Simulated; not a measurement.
Sn (diamond): measured values beside static-lattice DFT from the program (plane waves, PAW), each functional on its own relaxed cell.

Basis and source of the measured values:
- a, V: static lattice; 0 K; static lattice: zero-point anharmonic expansion removed; as given in Daniel Mejia-Rodriguez, S. B. Trickey, Physical review. B. (2018), arXiv:1807.09216
- B₀: static lattice; 0 K; 0 K value with the zero-point phonon effect removed; as given in Daniel Mejia-Rodriguez, S. B. Trickey, Physical review. B. (2018), arXiv:1807.09216
- gap: temperature not stated; as given in arXiv:1807.05623
- C11, C12, C44: 0 K or low temperature; as given in arXiv:2110.11888

```tsv
quantity	measured	PBE	PBE+D3(BJ)	PBEsol	r²SCAN+D4
a (Å)	6.477	6.656	6.573	6.541	6.543
V (Å³/atom)	33.97	36.86	35.51	34.98	35.02
B₀ (GPa)	42.8	35.6	38.5	41.3	44.0
gap (eV)	0.00	0.00	0.00	0.00	0.00
C11 (GPa)	69.0	54.7	59.1	61.7	68.0
C12 (GPa)	29.3	26.1	30.1	31.3	32.3
C44 (GPa)	36.2	24.7	26.0	26.7	31.7
gap with spin–orbit coupling (eV)	0.00	0.00	–	–	–
```

Errors where the measurement is reduced to the static lattice: a: PBE 2.8 %, PBE+D3(BJ) 1.5 %, PBEsol 1.0 %, r²SCAN+D4 1.0 %; V: PBE 8.5 %, PBE+D3(BJ) 4.5 %, PBEsol 3.0 %, r²SCAN+D4 3.1 %; B₀: PBE -16.9 %, PBE+D3(BJ) -9.9 %, PBEsol -3.4 %, r²SCAN+D4 2.8 %.

Where the basis is not the static lattice, differences also hold thermal and zero-point effects, which the calculations leave out.

Not the usual ambient phase: Sn, diamond. All cells were relaxed under the symmetry of their starts (and spin orders); stability against distortions was not tested throughout. Spin–orbit coupling is left out wherever it is not named.

Potentials: the later of the program's two PAW sets.

The program is a plane-wave DFT code.
